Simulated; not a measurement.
**SiH₃ (doublet): one geometry, many settings at distance Si1–H4 = 2.395 Å**

What do other methods and options give for SiH₃ (doublet) at this geometry, and how long do they take?

The runs use an electronic-structure code, Gaussian basis; the settings change from run to run.

17 further runs of the same task are left out: 12 that didn't finish, 5 set aside as unsound or not needed.

**1. The geometry**

The geometry derives from a PBE0/def2-TZVP stationary point (not a proven minimum). One bond is set to the value named and the two fragments are kept rigid.

4 atoms, charge 0, spin multiplicity 2.

Atoms are counted from 1 here; the program's logs count them from 0.

Bond lengths: Si1–H2 1.486 Å, Si1–H3 1.486 Å. Angles: H2–Si1–H3 111.3°.

Coordinates:

```xyz
4

Si    0.0139    0.0244   -0.0527
H     1.4292    0.0390    0.4002
H    -0.7072    1.2445    0.3941
H    -1.1093   -1.9626    0.6731
```

**2. MP2 on UHF/def2-SVPD**

in.yaml

```yaml
crystal:
  periodic: [false, false, false]
  atoms:
    - {symbol: Si, position_ang: [0.013901, 0.024371, -0.052662]}
    - {symbol: H, position_ang: [1.429159, 0.039026, 0.400193]}
    - {symbol: H, position_ang: [-0.707247, 1.244451, 0.394104]}
    - {symbol: H, position_ang: [-1.109250, -1.962552, 0.673076]}
basis:
  gaussian: {orbitals: def2-SVPD}
magnetization: {spin_polarized: true, initial_magnetization: 1}
correlation: {method: mp2, electrons: valence}
scf: {lower_state_search: light}
```

Started as:

```bash
> dft run in.yaml --threads 1 --pin off --events-out ev --progress --plain --max-ram 2393MiB
```

Output:

```text
Functional definition: HF
  name "HF"
  cite "Fock, Z. Phys. 61, 126 (1930) doi:10.1007/BF01340294"
  parent pbe
  exchange = exact_x
  correlation = 0
467 factors; integrals over basis functions are off by at most 1.1e-3 eV
mean field evaluation 1: about -7902.3763 eV, gradient 7.1e0 eV
mean field evaluation 2: about -7902.3769 eV, gradient 7.1e0 eV
mean field evaluation 4: about -7903.1598 eV, gradient 1.2e0 eV
mean field evaluation 8: about -7903.1130 eV, gradient 5.1e-1 eV
mean field evaluation 16: about -7903.4618 eV, gradient 1.9e-4 eV
mean field evaluation 32: about -7900.9894 eV, gradient 9.3e0 eV
mean field -7903.46175993 eV, -290.4468625187 hartree, gradient 8.5e-7 eV, S^2 1.106334; 2 other end points of the search recorded, 0 dependent functions left out
5 core orbitals not correlated: weight in the atoms' cores, before any rotation towards them, 1.000 or more for the frozen orbitals, at most 0.000 for the correlated occupied ones
reference -7903.46175993 eV, -290.4468625187 hartree; 4, 3 occupied and 39, 40 virtual orbitals, 467 factors
second order -2.37340994 eV of doubles, -0.00000000 eV of singles
Total energy: -7905.83516987 eV, -290.5340837252 hartree
```

It took 0.42 s on 1 thread of Arm Neoverse V1, shared host.

From the report: ⟨S²⟩ of the determinant 1.106 (pure doublet: 0.75).

**3. BCCD on UHF/6-31G**

Edit in.yaml of step 2 so:

```diff
@@ -8,5 +8,4 @@
 basis:
-  gaussian: {orbitals: def2-SVPD}
+  gaussian: {orbitals: 6-31G}
 magnetization: {spin_polarized: true, initial_magnetization: 1}
-correlation: {method: mp2, electrons: valence}
-scf: {lower_state_search: light}
+correlation: {method: bccd, electrons: outside_noble_gas}
```

Same command.

Output:

```text
Functional definition: HF
  name "HF"
  cite "Fock, Z. Phys. 61, 126 (1930) doi:10.1007/BF01340294"
  parent pbe
  exchange = exact_x
  correlation = 0
236 factors; integrals over basis functions are off by at most 1.9e-4 eV
mean field evaluation 1: about -7903.6420 eV, gradient 5.5e0 eV
mean field evaluation 2: about -7903.6419 eV, gradient 5.5e0 eV
mean field evaluation 4: about -7904.1584 eV, gradient 1.0e0 eV
mean field evaluation 8: about -7904.1262 eV, gradient 3.1e-1 eV
mean field evaluation 16: about -7904.4452 eV, gradient 2.9e-6 eV
mean field evaluation 32: about -7904.1277 eV, gradient 3.4e-4 eV
mean field evaluation 64: about -7902.8099 eV, gradient 6.9e0 eV
mean field evaluation 96: about -7903.4095 eV, gradient 8.1e-1 eV
mean field evaluation 128: about -7903.2688 eV, gradient 1.1e0 eV
mean field evaluation 160: about -7903.2688 eV, gradient 1.1e0 eV
mean field -7904.46842062 eV, -290.4838566168 hartree, gradient 1.3e-6 eV, S^2 1.305459; 5 other end points of the search recorded, 0 dependent functions left out
determinant -7904.46842062 eV, -290.4838566168 hartree, with singles and doubles -7906.55485706 eV, -290.5605317416 hartree
determinant -7904.44517372 eV, -290.4830023089 hartree, with singles and doubles -7906.56041495 eV, -290.5607359901 hartree
determinant -7904.46842062 eV, -290.4838566168 hartree, with singles and doubles -7906.60159220 eV, -290.5622492261 hartree
determinant -7904.44517372 eV, -290.4830023089 hartree, with singles and doubles -7906.60729580 eV, -290.5624588298 hartree
5 core orbitals not correlated: weight in the atoms' cores, before any rotation towards them, 1.000 or more for the frozen orbitals, at most 0.000 for the correlated occupied ones
reference -7904.44517372 eV, -290.4830023089 hartree; 4, 3 occupied and 10, 11 virtual orbitals, 236 factors
second order -1.17268145 eV of doubles, -0.00000000 eV of singles
cycle   1  -2.37613000 eV  change   -2.1e-1 eV  update   7.0e-2
cycle   2  -2.23626391 eV  change    1.4e-1 eV  update   3.7e-2
cycle   3  -2.16224508 eV  change    7.4e-2 eV  update   1.8e-2
cycle   4  -2.15467916 eV  change    7.6e-3 eV  update   8.7e-3
cycle   5  -2.16143118 eV  change   -6.8e-3 eV  update   6.2e-3
cycle   6  -2.16866902 eV  change   -7.2e-3 eV  update   4.1e-3
cycle   7  -2.16966971 eV  change   -1.0e-3 eV  update   2.1e-3
cycle   8  -2.16909825 eV  change    5.7e-4 eV  update   6.8e-4
cycle   9  -2.16960544 eV  change   -5.1e-4 eV  update   2.3e-4
cycle  10  -2.16979567 eV  change   -1.9e-4 eV  update   1.3e-4
cycle  11  -2.16985163 eV  change   -5.6e-5 eV  update   8.6e-5
cycle  12  -2.16981770 eV  change    3.4e-5 eV  update   5.4e-5
cycle  13  -2.16985203 eV  change   -3.4e-5 eV  update   2.6e-5
cycle  14  -2.16984840 eV  change    3.6e-6 eV  update   1.3e-5
cycle  15  -2.16983540 eV  change    1.3e-5 eV  update   7.1e-6
cycle  16  -2.16983077 eV  change    4.6e-6 eV  update   4.2e-6
Total energy: -7906.61500449 eV, -290.5627421190 hartree
```

Run time: 0.81 s. Hardware: 1 thread of Arm Neoverse V1, shared host.

From the report: ⟨S²⟩ of the determinant 1.102 (pure doublet: 0.75); correlation -2.1698 eV; largest double amplitude 0.18.

**4. CASCI(5,6)/6-31G**

Edit in.yaml of step 3 so:

```diff
@@ -9,3 +9,3 @@
   gaussian: {orbitals: 6-31G}
-magnetization: {spin_polarized: true, initial_magnetization: 1}
-correlation: {method: bccd, electrons: outside_noble_gas}
+magnetization: {spin_polarized: false, initial_magnetization: 1}
+correlation: {active_space: {window: {electrons: 5, orbitals: 6}, fixed_orbitals: true, states: [{multiplicity: 2, weights: [1, 1]}, {multiplicity: 4, weights: [1]}], root: 1}}
```

The command is unchanged.

Output:

```text
Functional definition: HF
  name "HF"
  cite "Fock, Z. Phys. 61, 126 (1930) doi:10.1007/BF01340294"
  parent pbe
  exchange = exact_x
  correlation = 0
401 factors; integrals over basis functions are off by at most 6.7e-8 eV
mean field evaluation 1: about -7903.6323 eV, gradient 7.0e0 eV
mean field evaluation 2: about -7903.6319 eV, gradient 7.0e0 eV
mean field evaluation 4: about -7904.1002 eV, gradient 7.9e-1 eV
mean field evaluation 8: about -7904.1137 eV, gradient 1.1e-4 eV
mean field -7904.11371342 eV, -290.4708213674 hartree, gradient 2.9e-6 eV, S^2 0.750000; 0 other end points of the search recorded, 0 dependent functions left out
reference -7904.11371342 eV, -290.4708213674 hartree; 9, 8 occupied and 10, 11 virtual orbitals, 401 factors
state -7905.03911894 eV, -290.5048293932 hartree
state -7902.65911904 eV, -290.4173660100 hartree
state -7902.46598305 eV, -290.4102683933 hartree
Total energy: -7902.65911904 eV, -290.4173660100 hartree
```

Wall time 0.15 s (1 thread of Arm Neoverse V1, shared host).

From the report: 152 determinants; active occupations (of the averaged states) 1.99, 1.43, 1.02, 0.55, 0.01, 0.01.

**5. CASSCF(1,7)/6-31G**

Edit in.yaml of step 4 so:

```diff
@@ -10,2 +10,3 @@
 magnetization: {spin_polarized: false, initial_magnetization: 1}
-correlation: {active_space: {window: {electrons: 5, orbitals: 6}, fixed_orbitals: true, states: [{multiplicity: 2, weights: [1, 1]}, {multiplicity: 4, weights: [1]}], root: 1}}
+correlation: {active_space: {window: {electrons: 1, orbitals: 7}}}
+scf: {lower_state_search: off}
```

Launched as before.

Output:

```text
Functional definition: HF
  name "HF"
  cite "Fock, Z. Phys. 61, 126 (1930) doi:10.1007/BF01340294"
  parent pbe
  exchange = exact_x
  correlation = 0
these checks for a lower state are left out or cut short: stability, starts, cluster_reference, orbital_swaps, neighbouring_geometries, increment
236 factors; integrals over basis functions are off by at most 1.9e-4 eV
mean field evaluation 1: about -7903.6324 eV, gradient 7.0e0 eV
mean field evaluation 2: about -7903.6319 eV, gradient 7.0e0 eV
mean field evaluation 4: about -7904.1001 eV, gradient 7.9e-1 eV
mean field evaluation 8: about -7904.1137 eV, gradient 1.1e-4 eV
mean field -7904.11365026 eV, -290.4708190464 hartree, gradient 2.9e-6 eV, S^2 0.750000; 0 other end points of the search recorded, 0 dependent functions left out
reference -7904.11365026 eV, -290.4708190464 hartree; 9, 8 occupied and 10, 11 virtual orbitals, 236 factors
state -7904.11365026 eV, -290.4708190464 hartree
Total energy: -7904.11365026 eV, -290.4708190464 hartree
Checks for a lower state left out: stability, starts, cluster_reference, orbital_swaps, neighbouring_geometries, increment
```

Wall time 0.09 s (1 thread of Arm Neoverse V1, shared host).

From the report: 7 determinants; active occupations 1.00, 0.00, 0.00, 0.00, 0.00, 0.00, 0.00. With so small a space the active step adds no correlation: the energy is the mean field's.

**6. CASCI(3,4)/6-31G**

Edit in.yaml of step 5 so:

```diff
@@ -8,5 +8,5 @@
 basis:
-  gaussian: {orbitals: 6-31G}
+  gaussian: {orbitals: 6-31G, point_charges: [{charge: -0.50, position_ang: [5.613, -0.019, -0.802]}]}
 magnetization: {spin_polarized: false, initial_magnetization: 1}
-correlation: {active_space: {window: {electrons: 1, orbitals: 7}}}
-scf: {lower_state_search: off}
+correlation: {active_space: {window: {electrons: 3, orbitals: 4}, fixed_orbitals: true}}
+output: {forces: true}
```

The command is unchanged.

Output:

```text
Functional definition: HF
  name "HF"
  cite "Fock, Z. Phys. 61, 126 (1930) doi:10.1007/BF01340294"
  parent pbe
  exchange = exact_x
  correlation = 0
236 factors; integrals over basis functions are off by at most 1.9e-4 eV
mean field evaluation 1: about -7903.6573 eV, gradient 7.2e0 eV
mean field evaluation 2: about -7903.6568 eV, gradient 7.2e0 eV
mean field evaluation 4: about -7904.1503 eV, gradient 8.1e-1 eV
mean field evaluation 8: about -7904.1646 eV, gradient 1.3e-4 eV
mean field -7904.16460079 eV, -290.4726914439 hartree, gradient 1.3e-6 eV, S^2 0.750000; 0 other end points of the search recorded, 0 dependent functions left out
reference -7904.16460079 eV, -290.4726914439 hartree; 9, 8 occupied and 10, 11 virtual orbitals, 236 factors
state -7904.90757335 eV, -290.4999951818 hartree
the calculation of the forces begins
Total energy: -7904.90757335 eV, -290.4999951818 hartree
Atom 0 at     0.013901     0.024371    -0.052662 Å, force    -0.930606    -1.984055     0.475073 eV/Å
Atom 1 at     1.429159     0.039026     0.400193 Å, force     0.084992    -0.048023     0.063493 eV/Å
Atom 2 at    -0.707247     1.244451     0.394104 Å, force    -0.169058     0.154173     0.104472 eV/Å
Atom 3 at    -1.109250    -1.962552     0.673076 Å, force     1.028110     1.871789    -0.640423 eV/Å
Dipole moment:     0.175496     0.196466    -0.113792 e Å
```

It took 0.15 s on 1 thread of Arm Neoverse V1, shared host.

From the report: 24 determinants; active occupations 1.88, 1.00, 0.12, 0.00.

**7. HF/6-31G**

in.yaml

```yaml
crystal:
  periodic: [false, false, false]
  atoms:
    - {symbol: Si, position_ang: [0.013901, 0.024371, -0.052662]}
    - {symbol: H, position_ang: [1.429159, 0.039026, 0.400193]}
    - {symbol: H, position_ang: [-0.707247, 1.244451, 0.394104]}
    - {symbol: H, position_ang: [-1.109250, -1.962552, 0.673076]}
basis:
  gaussian: {orbitals: 6-31G}
magnetization: {spin_polarized: false, initial_magnetization: 1}
hamiltonian: {xc: hf}
output: {orbitals: {seedname: orbitals}}
```

The command is unchanged.

Output:

```text
Functional definition: HF
  name "HF"
  cite "Fock, Z. Phys. 61, 126 (1930) doi:10.1007/BF01340294"
  parent pbe
  exchange = exact_x
  correlation = 0
236 factors; integrals over basis functions are off by at most 1.9e-4 eV
mean field evaluation 1: about -7903.6324 eV, gradient 7.0e0 eV
mean field evaluation 2: about -7903.6319 eV, gradient 7.0e0 eV
mean field evaluation 4: about -7904.1001 eV, gradient 7.9e-1 eV
mean field evaluation 8: about -7904.1137 eV, gradient 1.1e-4 eV
mean field -7904.11365026 eV, -290.4708190464 hartree, gradient 1.1e-5 eV, S^2 0.750000; 0 other end points of the search recorded, 0 dependent functions left out
reference -7904.11365026 eV, -290.4708190464 hartree; 9, 8 occupied and 10, 11 virtual orbitals, 236 factors
Total energy: -7904.11365026 eV, -290.4708190464 hartree
```

Wall time 0.09 s (1 thread of Arm Neoverse V1, shared host).

**8. NEVPT2(7,4)/def2-mTZVP**

Edit in.yaml of step 7 so:

```diff
@@ -8,5 +8,5 @@
 basis:
-  gaussian: {orbitals: 6-31G}
+  gaussian: {orbitals: def2-mTZVP}
 magnetization: {spin_polarized: false, initial_magnetization: 1}
-hamiltonian: {xc: hf}
-output: {orbitals: {seedname: orbitals}}
+correlation: {method: sc_nevpt2, electrons: outside_noble_gas, active_space: {window: {electrons: 7, orbitals: 4}, states: [{multiplicity: 2, weights: [0.5, 1, 1, 1]}]}}
+scf: {lower_state_search: full}
```

Launched as before.

Output:

```text
Functional definition: HF
  name "HF"
  cite "Fock, Z. Phys. 61, 126 (1930) doi:10.1007/BF01340294"
  parent pbe
  exchange = exact_x
  correlation = 0
513 factors; integrals over basis functions are off by at most 1.1e-7 eV
mean field evaluation 1: about -7904.7853 eV, gradient 8.5e0 eV
mean field evaluation 2: about -7904.7853 eV, gradient 8.5e0 eV
mean field evaluation 4: about -7905.4055 eV, gradient 1.1e0 eV
mean field evaluation 8: about -7905.4219 eV, gradient 8.3e-3 eV
mean field evaluation 16: about -7881.2684 eV, gradient 3.5e1 eV
mean field evaluation 32: about -7904.1256 eV, gradient 1.0e1 eV
mean field -7905.42188115 eV, -290.5188956450 hartree, gradient 8.0e-7 eV, S^2 0.750000; 3 other end points of the search recorded, 0 dependent functions left out
reference -7905.42188115 eV, -290.5188956450 hartree; 9, 8 occupied and 22, 23 virtual orbitals, 513 factors
state -7905.16432895 eV, -290.5094307762 hartree
state -7901.82155874 eV, -290.3865862365 hartree
state -7898.95070765 eV, -290.2810844051 hartree
state -7894.13307809 eV, -290.1040397842 hartree
state -7905.16432895 eV, -290.5094307762 hartree; corrected -7907.14680287 eV, -290.5822853489 hartree
state -7901.82155874 eV, -290.3865862365 hartree; corrected -7904.48528211 eV, -290.4844762651 hartree
state -7898.95070765 eV, -290.2810844051 hartree; corrected -7901.41903795 eV, -290.3717938706 hartree
state -7894.13307809 eV, -290.1040397842 hartree; corrected -7897.06240124 eV, -290.2116904244 hartree
Total energy: -7901.86860650 eV, -290.3883152099 hartree
```

It took 0.33 s on 1 thread of Arm Neoverse V1, shared host.

From the report: 3 determinants; active occupations (of the averaged states) 1.86, 1.71, 1.71, 1.71.

**9. CASCI(3,5)/STO-3G**

in.yaml

```yaml
crystal:
  periodic: [false, false, false]
  atoms:
    - {symbol: Si, position_ang: [0.013901, 0.024371, -0.052662]}
    - {symbol: H, position_ang: [1.429159, 0.039026, 0.400193]}
    - {symbol: H, position_ang: [-0.707247, 1.244451, 0.394104]}
    - {symbol: H, position_ang: [-1.109250, -1.962552, 0.673076]}
basis:
  gaussian: {orbitals: STO-3G}
magnetization: {spin_polarized: false, initial_magnetization: 1}
correlation: {active_space: {window: {electrons: 3, orbitals: 5}, fixed_orbitals: true}}
```

Launched as before.

Output:

```text
Functional definition: HF
  name "HF"
  cite "Fock, Z. Phys. 61, 126 (1930) doi:10.1007/BF01340294"
  parent pbe
  exchange = exact_x
  correlation = 0
128 factors; integrals over basis functions are off by at most 2.8e-5 eV
mean field evaluation 1: about -7810.2709 eV, gradient 1.2e1 eV
mean field evaluation 2: about -7810.2812 eV, gradient 1.2e1 eV
mean field evaluation 4: about -7812.0514 eV, gradient 8.0e-1 eV
mean field evaluation 8: about -7812.0489 eV, gradient 5.1e-2 eV
mean field evaluation 16: about -7812.8489 eV, gradient 6.5e-7 eV
mean field -7812.84893578 eV, -287.1169026506 hartree, gradient 6.5e-7 eV, S^2 0.750000; 1 other end points of the search recorded, 0 dependent functions left out
reference -7812.84893578 eV, -287.1169026506 hartree; 9, 8 occupied and 3, 4 virtual orbitals, 128 factors
state -7813.95725298 eV, -287.1576325566 hartree
Total energy: -7813.95725298 eV, -287.1576325566 hartree
```

Run time: 0.06 s. Hardware: 1 thread of Arm Neoverse V1, shared host.

From the report: 28 determinants; active occupations 1.76, 1.00, 0.23, 0.00, 0.00.

**10. NEVPT2(3,10)/cc-pVDZ**

Edit in.yaml of step 9 so:

```diff
@@ -8,4 +8,4 @@
 basis:
-  gaussian: {orbitals: STO-3G}
+  gaussian: {orbitals: cc-pVDZ}
 magnetization: {spin_polarized: false, initial_magnetization: 1}
-correlation: {active_space: {window: {electrons: 3, orbitals: 5}, fixed_orbitals: true}}
+correlation: {method: sc_nevpt2, electrons: outside_noble_gas, active_space: {window: {electrons: 3, orbitals: 10}, states: [{multiplicity: 2, weights: [1, 1, 1, 0.5]}]}}
```

Launched as before.

Output:

```text
Functional definition: HF
  name "HF"
  cite "Fock, Z. Phys. 61, 126 (1930) doi:10.1007/BF01340294"
  parent pbe
  exchange = exact_x
  correlation = 0
606 factors; integrals over basis functions are off by at most 1.9e-7 eV
mean field evaluation 1: about -7904.8600 eV, gradient 8.6e0 eV
mean field evaluation 2: about -7904.8713 eV, gradient 8.6e0 eV
mean field evaluation 4: about -7905.5125 eV, gradient 1.1e0 eV
mean field evaluation 8: about -7905.5342 eV, gradient 7.5e-2 eV
mean field -7905.53434025 eV, -290.5230284407 hartree, gradient 5.5e-6 eV, S^2 0.750000; 0 other end points of the search recorded, 0 dependent functions left out
reference -7905.53434025 eV, -290.5230284407 hartree; 9, 8 occupied and 24, 25 virtual orbitals, 606 factors
state -7906.82107573 eV, -290.5703150973 hartree
state -7904.96352167 eV, -290.5020512445 hartree
state -7903.73851764 eV, -290.4570331768 hartree
state -7901.12528893 eV, -290.3609987933 hartree
state -7906.82107573 eV, -290.5703150973 hartree; corrected -7908.73367761 eV, -290.6406019199 hartree
state -7904.96352167 eV, -290.5020512445 hartree; corrected -7906.87126548 eV, -290.5721595366 hartree
state -7903.73851764 eV, -290.4570331768 hartree; corrected -7905.80416278 eV, -290.5329442357 hartree
state -7901.12528893 eV, -290.3609987933 hartree; corrected -7903.20719625 eV, -290.4375074760 hartree
Total energy: -7906.57505829 eV, -290.5612741229 hartree
```

Run time: 7.5 s. Hardware: 1 thread of Arm Neoverse V1, shared host.

From the report: 264 determinants; active occupations (of the averaged states) 1.41, 0.99, 0.56, 0.02, 0.01, 0.01, 0.00, 0.00, 0.00, 0.00.

**11. All runs side by side**

Where basis and cores are those of an earlier FCI/6-31G run (-7906.6906 eV), and the state is the same kind, the miss against it is given.

| level | correlated | functions | energy (eV) | from FCI (meV) | time |
| --- | --- | --- | --- | --- | --- |
| MP2 on UHF/def2-SVPD | valence | 48 | -7905.8352 |  | 0.42 s |
| BCCD on UHF/6-31G | outside noble gas | 19 | -7906.6150 | 75.6 | 0.81 s |
| CASCI(5,6)/6-31G (excited root 1 of an average) |  | 19 | -7902.6591 |  | 0.15 s |
| CASSCF(1,7)/6-31G |  | 19 | -7904.1137 | 2577.0 | 0.09 s |
| CASCI(3,4)/6-31G (beside a point charge) |  | 19 | -7904.9076 |  | 0.15 s |
| HF/6-31G |  | 19 | -7904.1137 | 2577.0 | 0.09 s |
| NEVPT2(7,4)/def2-mTZVP (mean of several states) | outside noble gas | 31 | -7901.8686 |  | 0.33 s |
| CASCI(3,5)/STO-3G |  | 12 | -7813.9573 |  | 0.06 s |
| NEVPT2(3,10)/cc-pVDZ (mean of several states) | outside noble gas | 33 | -7906.5751 |  | 7.5 s |

**12. What came out**

```
quantity                                                 value
    runs                                                     9
quickest                             CASCI(3,5)/STO-3G, 0.06 s
 slowest  NEVPT2(3,10)/cc-pVDZ (mean of several states), 7.5 s
```

What this shows: Total energies in different bases, with other cores or another treatment of relativity can't be set against each other. NEVPT2(3,10)/cc-pVDZ (mean of several states) took 126 times as long as CASCI(3,5)/STO-3G; the jobs differ in more than the method. Hartree-Fock, CASSCF and CASCI lack dynamic correlation by design.
